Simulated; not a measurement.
# H₂F (doublet): one geometry, many settings at distance H1–H2 along a hydrogen transfer = 0.891 Å

Aim: run H₂F (doublet) at one geometry under a spread of methods and options, and see what each costs and gives.

Program: an electronic-structure code, Gaussian basis. Level of theory: the settings change from run to run. These are calculated values, not measurements.

3 further runs of the same task are left out: 3 that didn't finish.

## 1. What is computed

The geometry derives from fragments relaxed apart (PBE0/def2-TZVP) and kept rigid, so it is no stationary point. A hydrogen atom is moved between rigid fragments.

3 atoms, charge 0, spin multiplicity 2.

Atoms are counted from 1 here; the program's logs count them from 0.

Bond lengths: H2–F3 1.010 Å.

## 2. CCSD on UHF/6-31++G**

in.yaml reads:

```yaml
crystal:
  periodic: [false, false, false]
  atoms:
    - {symbol: H, position_ang: [0.000000, 0.000000, -0.930667]}
    - {symbol: H, position_ang: [0.000000, 0.000000, -0.039667]}
    - {symbol: F, position_ang: [0.000000, 0.000000, 0.970333]}
basis:
  gaussian: {orbitals: "6-31++G**"}
magnetization: {spin_polarized: true, initial_magnetization: 1}
hamiltonian: {pseudopotentials: {relativity: none}}
correlation: {method: ccsd, electrons: valence}
```

Command:

```bash
> dft run in.yaml --threads 1 --pin off --events-out ev --progress --plain --max-ram 2393MiB
```

The log of the run:

```text
Functional definition: HF
  name "HF"
  cite "Fock, Z. Phys. 61, 126 (1930) doi:10.1007/BF01340294"
  parent pbe
  exchange = exact_x
  correlation = 0
264 factors; integrals over basis functions are off by at most 1.1e-3 eV
mean field evaluation 1: about -2732.7828 eV, gradient 1.7e1 eV
mean field evaluation 2: about -2732.7847 eV, gradient 1.7e1 eV
mean field evaluation 4: about -2734.1084 eV, gradient 2.0e0 eV
mean field evaluation 8: about -2734.1510 eV, gradient 2.3e-4 eV
mean field evaluation 16: about -2734.1490 eV, gradient 1.1e-1 eV
mean field evaluation 32: about -2730.6962 eV, gradient 7.6e-1 eV
mean field -2734.15098503 eV, -100.4781954256 hartree, gradient 1.6e-6 eV, S^2 0.767281; 1 other end points of the search recorded, 0 dependent functions left out
determinant -2734.15098503 eV, -100.4781954256 hartree, with singles and doubles -2739.74582638 eV, -100.6838020532 hartree
determinant -2730.70044244 eV, -100.3513903245 hartree, with singles and doubles -2735.43330429 eV, -100.5253197893 hartree
1 core orbitals not correlated: weight in the atoms' cores, before any rotation towards them, 1.000 or more for the frozen orbitals, at most 0.000 for the correlated occupied ones
reference -2734.15098503 eV, -100.4781954256 hartree; 5, 4 occupied and 25, 26 virtual orbitals, 264 factors
second order -5.45530304 eV of doubles, -0.00000000 eV of singles
cycle   1  -5.58560253 eV  change   -1.8e-1 eV  update   2.6e-2
cycle   2  -5.61166544 eV  change   -2.6e-2 eV  update   6.5e-3
cycle   3  -5.61209947 eV  change   -4.3e-4 eV  update   3.8e-3
cycle   4  -5.61356996 eV  change   -1.5e-3 eV  update   6.2e-4
cycle   5  -5.61373093 eV  change   -1.6e-4 eV  update   2.1e-4
cycle   6  -5.61375646 eV  change   -2.6e-5 eV  update   7.4e-5
cycle   7  -5.61377138 eV  change   -1.5e-5 eV  update   2.6e-5
cycle   8  -5.61376756 eV  change    3.8e-6 eV  update   1.0e-5
Total energy: -2739.76475259 eV, -100.6844975783 hartree
```

Run time: 0.33 s. Hardware: 1 thread of Intel Xeon 6975P-C, shared host.

From the report: ⟨S²⟩ of the determinant 0.767 (pure doublet: 0.75); correlation -5.6138 eV; T1 0.016; largest double amplitude 0.03.

## 3. CISDT/6-31G

in.yaml reads:

```yaml
crystal:
  periodic: [false, false, false]
  atoms:
    - {symbol: H, position_ang: [0.000000, 0.000000, -0.930667]}
    - {symbol: H, position_ang: [0.000000, 0.000000, -0.039667]}
    - {symbol: F, position_ang: [0.000000, 0.000000, 0.970333]}
basis:
  gaussian: {orbitals: 6-31G, fitting: {mean_field: def2-universal-jkfit}}
magnetization: {spin_polarized: false, initial_magnetization: 1}
correlation: {active_space: {ras: {orbitals: [4, 1, 7], electrons: 9, max_holes: 3, max_particles: 3}, fixed_orbitals: true}}
output: {forces: true}
```

The command is unchanged.

The log of the run:

```text
Functional definition: HF
  name "HF"
  cite "Fock, Z. Phys. 61, 126 (1930) doi:10.1007/BF01340294"
  parent pbe
  exchange = exact_x
  correlation = 0
113 factors; integrals over basis functions are off by at most 5.9e-2 eV
mean field evaluation 1: about -2731.7365 eV, gradient 2.1e1 eV
mean field evaluation 2: about -2732.4828 eV, gradient 1.6e1 eV
mean field evaluation 4: about -2732.9539 eV, gradient 5.5e-1 eV
mean field evaluation 8: about -2726.0678 eV, gradient 4.1e1 eV
mean field evaluation 16: about -2732.4098 eV, gradient 1.1e1 eV
mean field -2732.95972330 eV, -100.4344173648 hartree, gradient 1.8e-6 eV, S^2 0.750000; 3 other end points of the search recorded, 0 dependent functions left out
reference -2732.95972330 eV, -100.4344173648 hartree; 6, 5 occupied and 7, 8 virtual orbitals, 113 factors
state -2736.78691736 eV, -100.5750641521 hartree
the calculation of the forces begins
Total energy: -2736.78691736 eV, -100.5750641521 hartree
Atom 0 at     0.000000     0.000000    -0.930667 Å, force    -0.000000     0.000000    -2.642762 eV/Å
Atom 1 at     0.000000     0.000000    -0.039667 Å, force    -0.000000    -0.000000     1.104874 eV/Å
Atom 2 at     0.000000     0.000000     0.970333 Å, force     0.000000     0.000000     1.537888 eV/Å
Dipole moment:    -0.000000     0.000000    -0.416305 e Å
```

Run time: 0.42 s. Hardware: 1 thread of Intel Xeon 6975P-C, shared host.

From the report: 5,076 determinants.

## 4. CASSCF(3,7)/6-31G

in.yaml reads:

```yaml
crystal:
  periodic: [false, false, false]
  atoms:
    - {symbol: H, position_ang: [0.000000, 0.000000, -0.930667]}
    - {symbol: H, position_ang: [0.000000, 0.000000, -0.039667]}
    - {symbol: F, position_ang: [0.000000, 0.000000, 0.970333]}
basis:
  gaussian: {orbitals: 6-31G}
magnetization: {spin_polarized: false, initial_magnetization: 1}
hamiltonian: {pseudopotentials: {relativity: scalar}}
correlation: {active_space: {window: {electrons: 3, orbitals: 7}}}
output: {forces: true}
```

Launched as before.

The log of the run:

```text
Functional definition: HF
  name "HF"
  cite "Fock, Z. Phys. 61, 126 (1930) doi:10.1007/BF01340294"
  parent pbe
  exchange = exact_x
  correlation = 0
139 factors; integrals over basis functions are off by at most 7.9e-4 eV
mean field evaluation 1: about -2733.9405 eV, gradient 2.1e1 eV
mean field evaluation 2: about -2733.9428 eV, gradient 2.1e1 eV
mean field evaluation 4: about -2735.1462 eV, gradient 1.3e0 eV
mean field evaluation 8: about -2735.1677 eV, gradient 4.0e-3 eV
mean field evaluation 16: about -2732.2009 eV, gradient 4.1e-2 eV
mean field evaluation 32: about -2732.1992 eV, gradient 2.2e-5 eV
mean field -2735.16774181 eV, -100.5155605482 hartree, gradient 1.9e-6 eV, S^2 0.750000; 3 other end points of the search recorded, 0 dependent functions left out
reference -2735.16774181 eV, -100.5155605482 hartree; 6, 5 occupied and 7, 8 virtual orbitals, 139 factors
state -2736.25650148 eV, -100.5555717283 hartree
the calculation of the forces begins
Total energy: -2736.25650148 eV, -100.5555717283 hartree
Relativity: scalar
Atom 0 at     0.000000     0.000000    -0.930667 Å, force    -0.000000     0.000000    -2.569221 eV/Å
Atom 1 at     0.000000     0.000000    -0.039667 Å, force    -0.000000     0.000000     0.810383 eV/Å
Atom 2 at     0.000000     0.000000     0.970333 Å, force     0.000000    -0.000000     1.758838 eV/Å
Dipole moment:     0.000000    -0.000000    -0.386618 e Å
```

It took 0.39 s on 1 thread of Intel Xeon 6975P-C, shared host.

From the report: 147 determinants; active occupations 1.97, 1.00, 0.03, 0.00, 0.00, 0.00, 0.00.

## 5. CCSD(T)/def2-SVPD

in.yaml reads:

```yaml
crystal:
  periodic: [false, false, false]
  atoms:
    - {symbol: H, position_ang: [0.000000, 0.000000, -0.930667]}
    - {symbol: H, position_ang: [0.000000, 0.000000, -0.039667]}
    - {symbol: F, position_ang: [0.000000, 0.000000, 0.970333]}
basis:
  gaussian: {orbitals: def2-SVPD}
magnetization: {spin_polarized: true, initial_magnetization: 1}
hamiltonian: {xc: {name: B3LYP}}
correlation: {method: ccsd_t, electrons: outside_noble_gas}
accuracy: high
output: {forces: true}
```

Same command.

The log of the run:

```text
Functional definition: B3LYP
  name "B3LYP"
  cite "Stephens, Devlin, Chabalowski & Frisch, J. Phys. Chem. 98, 11623 (1994) doi:10.1021/j100096a001"
  cite "Becke, Phys. Rev. A 38, 3098 (1988) doi:10.1103/PhysRevA.38.3098"
  cite "Lee, Yang & Parr, Phys. Rev. B 37, 785 (1988) doi:10.1103/PhysRevB.37.785"
  cite "Vosko, Wilk & Nusair, Can. J. Phys. 58, 1200 (1980) doi:10.1139/p80-159"
  parameter a0 = 0.2
  parameter ax = 0.72
  parameter ac = 0.81
  exchange = (1 - a0 - ax)*slater_x + ax*b88_x + a0*exact_x
  correlation = (1 - ac)*vwn_rpa_c + ac*lyp_c
634 factors; integrals over basis functions are off by at most 3.6e-9 eV
mean field evaluation 1: about -2743.1789 eV, gradient 2.0e1 eV
mean field evaluation 2: about -2743.1784 eV, gradient 2.0e1 eV
mean field evaluation 4: about -2744.4576 eV, gradient 9.0e-1 eV
mean field evaluation 8: about -2744.4631 eV, gradient 1.8e-2 eV
mean field evaluation 16: about -2744.4631 eV, gradient 5.7e-7 eV
mean field -2744.46306425 eV, -100.8571573472 hartree, gradient 2.1e-8 eV, S^2 0.753808; 0 other end points of the search recorded, 0 dependent functions left out
1 core orbitals not correlated: weight in the atoms' cores, before any rotation towards them, 1.000 or more for the frozen orbitals, at most 0.000 for the correlated occupied ones
reference -2731.73870531 eV, -100.3895457812 hartree; 5, 4 occupied and 33, 34 virtual orbitals, 634 factors
second order -6.37570368 eV of doubles, -0.19368256 eV of singles
cycle   1  -6.28657404 eV  change    2.8e-1 eV  update   7.0e-2
cycle   2  -6.45313447 eV  change   -1.7e-1 eV  update   2.6e-2
cycle   3  -6.49442510 eV  change   -4.1e-2 eV  update   6.8e-3
cycle   4  -6.49503758 eV  change   -6.1e-4 eV  update   1.9e-3
cycle   5  -6.49415465 eV  change    8.8e-4 eV  update   7.5e-4
cycle   6  -6.49407113 eV  change    8.4e-5 eV  update   2.8e-4
cycle   7  -6.49403770 eV  change    3.3e-5 eV  update   1.2e-4
cycle   8  -6.49404577 eV  change   -8.1e-6 eV  update   3.9e-5
cycle   9  -6.49404949 eV  change   -3.7e-6 eV  update   1.5e-5
cycle  10  -6.49404519 eV  change    4.3e-6 eV  update   4.9e-6
cycle  11  -6.49404504 eV  change    1.5e-7 eV  update   1.6e-6
cycle  12  -6.49404584 eV  change   -8.0e-7 eV  update   6.3e-7
cycle  13  -6.49404546 eV  change    3.8e-7 eV  update   2.2e-7
cycle  14  -6.49404556 eV  change   -9.6e-8 eV  update   8.6e-8
cycle  15  -6.49404551 eV  change    4.7e-8 eV  update   3.2e-8
cycle  16  -6.49404549 eV  change    1.7e-8 eV  update   1.6e-8
cycle  17  -6.49404514 eV  change    3.6e-7 eV  update   6.2e-8
cycle  18  -6.49404515 eV  change   -9.2e-9 eV  update   1.9e-8
cycle  19  -6.49404512 eV  change    2.5e-8 eV  update   7.2e-9
cycle  20  -6.49404512 eV  change    2.8e-9 eV  update   2.4e-9
cycle  21  -6.49404512 eV  change   3.0e-10 eV  update  7.6e-10
perturbative correction -0.14842985 eV, -0.0054546965 hartree
the calculation of the forces begins
Total energy: -2738.38118028 eV, -100.6336522339 hartree
Atom 0 at     0.000000     0.000000    -0.930667 Å, force     0.000000    -0.000000    -3.070943 eV/Å
Atom 1 at     0.000000     0.000000    -0.039667 Å, force    -0.000000    -0.000000     2.962219 eV/Å
Atom 2 at     0.000000     0.000000     0.970333 Å, force    -0.000000     0.000000     0.108723 eV/Å
Dipole moment:    -0.000000    -0.000000    -0.425001 e Å
```

It took 3.2 s on 1 thread of Intel Xeon 6975P-C, shared host.

From the report: ⟨S²⟩ of the determinant 0.754 (pure doublet: 0.75); correlation -6.6425 eV; T1 0.013; largest double amplitude 0.04. The orbitals are Kohn-Sham ones, so correlation energy and T1 don't compare with those on Hartree-Fock orbitals.

## 6. All runs side by side

Where basis and cores are those of an earlier FCI/6-31G run (-2736.9128 eV), and the state is the same kind, the miss against it is given.

```
                                level         correlated  functions  energy (eV)  from FCI (meV)    time
                CCSD on UHF/6-31++G**            valence         31   -2739.7648                  0.33 s
                          CISDT/6-31G  outside noble gas         13   -2736.7869           125.9  0.42 s
   CASSCF(3,7)/6-31G (relativity set)                            13   -2736.2565                  0.39 s
CCSD(T)/def2-SVPD (on B3LYP orbitals)  outside noble gas         39   -2738.3812                   3.2 s
```

## 7. Results

```
quantity                                         value
    runs                                             4
quickest                 CCSD on UHF/6-31++G**, 0.33 s
 slowest  CCSD(T)/def2-SVPD (on B3LYP orbitals), 3.2 s
```

**Reading.** Total energies in different bases, with other cores or another treatment of relativity can't be set against each other. CCSD(T)/def2-SVPD (on B3LYP orbitals) took 10 times as long as CCSD on UHF/6-31++G**; the jobs differ in more than the method.
